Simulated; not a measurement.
# BH₃F (doublet): trial inputs and their diagnosis at distance B1–H4 along a hydrogen transfer = 1.363 Å

3 inputs are run for BH₃F (doublet) as typed; the log has to tell whether the result can be used and what must change.

Computed with an electronic-structure code, Gaussian basis. Level: the settings change from run to run.

16 further runs of the same task are left out: 9 for a known fault of the program, 1 for a mislabelled method, 5 that didn't finish, 1 set aside as unsound or not needed.

## 1. The geometry

The geometry derives from fragments relaxed apart (PBE0/def2-TZVP) and kept rigid, so it is no stationary point. A hydrogen atom is moved between rigid fragments.

5 atoms, charge 0, spin multiplicity 2.

Atoms are counted from 1 here; the program's logs count them from 0.

Bond lengths: B1–H2 1.193 Å, B1–H3 1.193 Å, B1–H4 1.363 Å. Angles: H2–B1–H3 120.0°, H2–B1–H4 120.0°, H3–B1–H4 120.0°.

## 2. Input 1

The input, in.yaml:

```yaml
crystal:
  periodic: [false, false, false]
  atoms:
    - {symbol: B, position_ang: [-1.559993, 0.000000, 0.000000]}
    - {symbol: H, position_ang: [-2.156726, 1.033571, 0.000000]}
    - {symbol: H, position_ang: [-2.156726, -1.033571, 0.000000]}
    - {symbol: H, position_ang: [-0.196993, 0.000000, 0.000000]}
    - {symbol: F, position_ang: [1.127007, 0.000000, 0.000000]}
basis:
  gaussian: {orbitals: cc-pVDZ}
magnetization: {spin_polarized: false, initial_magnetization: 1}
correlation: {method: sc_nevpt2, electrons: outside_noble_gas, active_space: {window: {electrons: 1, orbitals: 5}}}
scf: {lower_state_search: light}
output: {forces: true}
```

Launch:

```sh
$ dft run in.yaml --threads 1 --pin off --events-out ev --progress --plain --max-ram 2393MiB
```

Log:

```text
Functional definition: HF
  name "HF"
  cite "Fock, Z. Phys. 61, 126 (1930) doi:10.1007/BF01340294"
  parent pbe
  exchange = exact_x
  correlation = 0
386 factors; integrals over basis functions are off by at most 1.2e-3 eV
mean field evaluation 1: about -3417.7868 eV, gradient 2.9e1 eV
mean field evaluation 2: about -3417.8044 eV, gradient 2.9e1 eV
mean field evaluation 4: about -3420.7572 eV, gradient 4.2e0 eV
mean field evaluation 8: about -3421.0498 eV, gradient 1.9e0 eV
mean field evaluation 16: about -3421.1243 eV, gradient 8.6e-2 eV
mean field evaluation 32: about -3420.0242 eV, gradient 1.7e-6 eV
mean field evaluation 64: about -3421.0183 eV, gradient 1.7e0 eV
mean field evaluation 96: about -3419.2450 eV, gradient 1.5e1 eV
mean field -3421.12429563 eV, -125.7239989431 hartree, gradient 2.8e-6 eV, S^2 0.750000; 12 other end points of the search recorded, 0 dependent functions left out
reference -3421.12429563 eV, -125.7239989431 hartree; 9, 8 occupied and 34, 35 virtual orbitals, 386 factors
state -3421.12429563 eV, -125.7239989431 hartree
state -3421.12429563 eV, -125.7239989431 hartree; corrected -3428.49609890 eV, -125.9949077164 hartree
WARN: 4 active orbitals are nearly empty or full. The corrections depend on them more than the energy does, and are more stable in an active space without them
the calculation of the forces begins
Error: an active orbital is full or empty, and SC-NEVPT2 has no forces then: leave it out of the active space
```

Wall time 0.63 s (1 thread of AMD EPYC 9R45, shared host).

Diagnosis: The run stopped with an error. It says: «an active orbital is full or empty, and SC-NEVPT2 has no forces then: leave it out of the active space». Cure: drop the forces, or choose an active space whose orbitals are all partly filled.

## 3. Input 2

The input, in.yaml:

```yaml
crystal:
  periodic: [false, false, false]
  atoms:
    - {symbol: B, position_ang: [-1.559993, 0.000000, 0.000000]}
    - {symbol: H, position_ang: [-2.156726, 1.033571, 0.000000]}
    - {symbol: H, position_ang: [-2.156726, -1.033571, 0.000000]}
    - {symbol: H, position_ang: [-0.196993, 0.000000, 0.000000]}
    - {symbol: F, position_ang: [1.127007, 0.000000, 0.000000]}
basis:
  gaussian: {orbitals: "6-31++G**"}
magnetization: {spin_polarized: false, initial_magnetization: 1}
correlation: {method: sc_nevpt2, electrons: valence, active_space: {window: {electrons: 3, orbitals: 3}, states: [{multiplicity: 2, weights: [1, 1]}], root: 5}}
scf: {lower_state_search: light}
```

The command is unchanged.

Log:

```text
Error: the active space averages no state 5, counted from zero
```

Wall time 0.03 s (1 thread of AMD EPYC 9R45, shared host).

What is wrong: The run was refused. The root asked for lies beyond the states averaged. Fix: average more states or name a lower root.

## 4. Input 3

The input, in.yaml:

```yaml
crystal:
  periodic: [false, false, false]
  atoms:
    - {symbol: B, position_ang: [-1.559993, 0.000000, 0.000000]}
    - {symbol: H, position_ang: [-2.156726, 1.033571, 0.000000]}
    - {symbol: H, position_ang: [-2.156726, -1.033571, 0.000000]}
    - {symbol: H, position_ang: [-0.196993, 0.000000, 0.000000]}
    - {symbol: F, position_ang: [1.127007, 0.000000, 0.000000]}
basis:
  gaussian: {orbitals: cc-pVDZ}
magnetization: {spin_polarized: false, initial_magnetization: 1}
correlation: {active_space: {ras: {orbitals: [6, 1, 34], electrons: 10, max_holes: 2, max_particles: 2}, fixed_orbitals: true}}
output: {forces: true}
```

The command is unchanged.

Log:

```text
Functional definition: HF
  name "HF"
  cite "Fock, Z. Phys. 61, 126 (1930) doi:10.1007/BF01340294"
  parent pbe
  exchange = exact_x
  correlation = 0
386 factors; integrals over basis functions are off by at most 1.2e-3 eV
mean field evaluation 1: about -3417.7868 eV, gradient 2.9e1 eV
mean field evaluation 2: about -3417.8044 eV, gradient 2.9e1 eV
mean field evaluation 4: about -3420.7572 eV, gradient 4.2e0 eV
mean field evaluation 8: about -3421.0498 eV, gradient 1.9e0 eV
mean field evaluation 16: about -3421.1243 eV, gradient 8.6e-2 eV
mean field evaluation 32: about -3420.0242 eV, gradient 1.7e-6 eV
mean field evaluation 64: about -3421.0183 eV, gradient 1.7e0 eV
mean field evaluation 96: about -3419.2450 eV, gradient 1.5e1 eV
mean field -3421.12429563 eV, -125.7239989431 hartree, gradient 2.8e-6 eV, S^2 0.750000; 12 other end points of the search recorded, 0 dependent functions left out
reference -3421.12429563 eV, -125.7239989431 hartree; 9, 8 occupied and 34, 35 virtual orbitals, 386 factors
Error: 10 electrons in 41 orbitals form no window around the highest filled level of the reference
```

Wall time 0.3 s (1 thread of AMD EPYC 9R45, shared host).

**Diagnosis.** The run stopped with an error. The electron count of the restricted space is wrong. Fix: count the correlated electrons again.

## 5. Summary

```csv
input,level,ended,cause,time
1,"NEVPT2(1,5)/cc-pVDZ",stopped by an error,"an active orbital is full or empty, and SC-NEVPT2 has no forces then: leave it out of the active space",0.63 s
2,"NEVPT2(3,3)/6-31++G**",refused,the root asked for lies beyond the states averaged,0.03 s
3,CISD/cc-pVDZ,stopped by an error,the electron count of the restricted space is wrong,0.3 s
```

2 stopped by an error, 1 refused.
